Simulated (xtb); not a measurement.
xtb input (GFN2-xTB):

```bash
xtb mol.xyz --gfn 2 --ohess tight --chrg 0 --uhf 2
```
mol.xyz:
```
6

C     -0.52437537    -0.03059708    -0.04564668
C      0.94760683     0.01118086     0.00693693
N      2.10437490     0.00065776     0.06270039
H     -0.84040238    -0.75195539    -0.69594348
H     -0.88496676    -0.19603083     0.97051172
H     -0.85342914     0.95222663    -0.33093930
```

Output:

```
-----------------------------------------------------------
     |                   =====================                   |
     |                           x T B                           |
     |                   =====================                   |
     |                         S. Grimme                         |
     |          Mulliken Center for Theoretical Chemistry        |
     |                    University of Bonn                     |
      -----------------------------------------------------------

   xtb is free software: you can redistribute it and/or modify it under
   the terms of the GNU Lesser General Public License as published by
   the Free Software Foundation, either version 3 of the License, or
   (at your option) any later version.

   xtb is distributed in the hope that it will be useful,
   but WITHOUT ANY WARRANTY; without even the implied warranty of
   MERCHANTABILITY or FITNESS FOR A PARTICULAR PURPOSE.  See the
   GNU Lesser General Public License for more details.

   Cite this work as:
   * C. Bannwarth, E. Caldeweyher, S. Ehlert, A. Hansen, P. Pracht,
     J. Seibert, S. Spicher, S. Grimme, WIREs Comput. Mol. Sci., 2020, 11,
     e01493. DOI: 10.1002/wcms.1493

   for GFN2-xTB:
   * C. Bannwarth, S. Ehlert and S. Grimme., J. Chem. Theory Comput., 2019,
     15, 1652-1671. DOI: 10.1021/acs.jctc.8b01176
   for GFN1-xTB:
   * S. Grimme, C. Bannwarth, P. Shushkov, J. Chem. Theory Comput., 2017,
     13, 1989-2009. DOI: 10.1021/acs.jctc.7b00118
   for GFN0-xTB:
   * P. Pracht, E. Caldeweyher, S. Ehlert, S. Grimme, ChemRxiv, 2019, preprint.
     DOI: 10.26434/chemrxiv.8326202.v1
   for GFN-FF:
   * S. Spicher and S. Grimme, Angew. Chem. Int. Ed., 2020, 59, 15665-15673.
     DOI: 10.1002/anie.202004239

   for ALPB and GBSA implicit solvation:
   * S. Ehlert, M. Stahn, S. Spicher, S. Grimme, J. Chem. Theory Comput.,
     2021, 17, 4250-4261. DOI: 10.1021/acs.jctc.1c00471

   for ddCOSMO and CPCM-X implicit solvation:
   * M. Stahn, S. Ehlert, S. Grimme, J. Phys. Chem. A,
     2023, XX, XXXX-XXXX. DOI: 10.1021/acs.jpca.3c04382

   for DFT-D4:
   * E. Caldeweyher, C. Bannwarth and S. Grimme, J. Chem. Phys., 2017,
     147, 034112. DOI: 10.1063/1.4993215
   * E. Caldeweyher, S. Ehlert, A. Hansen, H. Neugebauer, S. Spicher,
     C. Bannwarth and S. Grimme, J. Chem. Phys., 2019, 150, 154122.
     DOI: 10.1063/1.5090222
   * E. Caldeweyher, J.-M. Mewes, S. Ehlert and S. Grimme, Phys. Chem. Chem. Phys.
     2020, 22, 8499-8512. DOI: 10.1039/D0CP00502A

   for sTDA-xTB:
   * S. Grimme and C. Bannwarth, J. Chem. Phys., 2016, 145, 054103.
     DOI: 10.1063/1.4959605

   in the mass-spec context:
   * V. Asgeirsson, C. Bauer and S. Grimme, Chem. Sci., 2017, 8, 4879.
[...]
          |                Geometry Summary                 |
           -------------------------------------------------

      molecular mass/u    :       41.0519973
   center of mass at/Å    :        0.7228305      -0.0035142      -0.0205380
  moments of inertia/u·Å² :        0.7374529E+01   0.4463407E+02   0.4873687E+02
rotational constants/cm⁻¹ :        0.2285927E+01   0.3776853E+00   0.3458908E+00

 * 4 selected distances

     #   Z          #   Z                                           value/Å
     2   6 C        3   7 N                                       1.2250252 (max)
     1   6 C        4   1 H                                       1.0892497
     1   6 C        5   1 H                                       1.0943178
     1   6 C        6   1 H                                       1.0892280 (min)

 * 2 distinct bonds (by element types)

   Z      Z             #   av. dist./Å        max./Å        min./Å
   1 H    6 C           3     1.0909318     1.0943178     1.0892280
   6 C    7 N           1     1.2250252     1.2250252     1.2250252

           -------------------------------------------------
          |               Frequency Printout                |
           -------------------------------------------------
 projected vibrational frequencies (cm⁻¹)
eigval :       -0.00    -0.00    -0.00    -0.00    -0.00     0.00
eigval :      175.64   448.93   843.77   901.84   924.45  1278.20
eigval :     1373.96  1414.86  1829.50  2916.72  2993.53  3011.04
 reduced masses (amu)
   1:  8.60   2: 13.04   3:  9.77   4: 12.20   5: 10.82   6: 10.16   7:  5.25   8: 10.13
   9:  3.29  10:  8.19  11:  7.86  12:  2.63  13:  1.77  14:  1.56  15: 12.75  16:  1.71
  17:  1.42  18:  2.00
 IR intensities (km·mol⁻¹)
   1:  1.38   2:  2.03   3:  4.01   4:  4.49   5:  2.18   6:  1.81   7:  0.79   8:  4.00
   9: 28.74  10: 29.87  11:  7.71  12: 14.62  13: 31.27  14: 14.88  15: 70.29  16:  5.47
  17:  2.59  18:  4.58
 Raman intensities (Ä⁴*amu⁻¹)
   1:  0.00   2:  0.00   3:  0.00   4:  0.00   5:  0.00   6:  0.00   7:  0.00   8:  0.00
   9:  0.00  10:  0.00  11:  0.00  12:  0.00  13:  0.00  14:  0.00  15:  0.00  16:  0.00
Molecule has the following symmetry elements: (sigma)
It seems to be the Cs point group
  17:  0.00  18:  0.00
 output can be read by thermo (or use thermo option).
 writing <g98.out> molden fake output.
 recommended (thermochemical) frequency scaling factor: 1.0
           -------------------------------------------------
          |             Thermodynamic Functions             |
           -------------------------------------------------

cs  symmetry found (for desy threshold:  0.10E+00) used in thermo

          ...................................................
          :                      SETUP                      :
          :.................................................:
          :  # frequencies                          12      :
          :  # imaginary freq.                       0      :
          :  linear?                             false      :
          :  only rotor calc.                    false      :
          :  symmetry                               cs      :
          :  rotational number                       1      :
          :  scaling factor                  1.0000000      :
          :  rotor cutoff                   50.0000000 cm⁻¹ :
          :  imag. cutoff                  -20.0000000 cm⁻¹ :
          :.................................................:

    mode    ω/cm⁻¹     T·S(HO)/kcal·mol⁻¹    T·S(FR)/kcal·mol⁻¹   T·S(vib)
   ------------------------------------------------------------------------
       1    175.64    -0.70789 ( 99.35%)    -0.68350 (  0.65%)    -0.70773
   ------------------------------------------------------------------------

   temp. (K)  partition function   enthalpy   heat capacity  entropy
                                   cal/mol     cal/K/mol   cal/K/mol   J/K/mol
 298.15  VIB   2.07                  666.990      5.175      3.682
         ROT  0.968E+04              888.752      2.981     21.219
         INT  0.200E+05             1555.742      8.156     24.901
         TR   0.254E+27             1481.254      4.968     37.047
         TOT                        3036.9958    13.1241    61.9484   259.1923

       T/K    H(0)-H(T)+PV         H(T)/Eh          T*S/Eh         G(T)/Eh
   ------------------------------------------------------------------------
    298.15    0.483976E-02    0.461029E-01    0.294337E-01    0.166692E-01
   ------------------------------------------------------------------------

         :::::::::::::::::::::::::::::::::::::::::::::::::::::
         ::                  THERMODYNAMIC                  ::
         :::::::::::::::::::::::::::::::::::::::::::::::::::::
         :: total free energy          -8.489855749961 Eh   ::
         ::.................................................::
         :: total energy               -8.506524970349 Eh   ::
         :: zero point energy           0.041263161229 Eh   ::
         :: G(RRHO) w/o ZPVE           -0.024593940841 Eh   ::
         :: G(RRHO) contrib.            0.016669220388 Eh   ::
         :::::::::::::::::::::::::::::::::::::::::::::::::::::

optimized geometry written to: xtbopt.xyz

           -------------------------------------------------
          | TOTAL ENERGY               -8.506524970349 Eh   |
          | TOTAL ENTHALPY             -8.460422048256 Eh   |
          | TOTAL FREE ENERGY          -8.489855749961 Eh   |
          | GRADIENT NORM               0.000068703517 Eh/α |
          | HOMO-LUMO GAP               1.956689013318 eV   |
           -------------------------------------------------

------------------------------------------------------------------------
------------------------------------------------------------------------
 total:
 SCF:
 ANC optimizer:
 analytical hessian:
Note: The following floating-point exceptions are signalling: IEEE_DENORMAL
normal termination of xtb
```
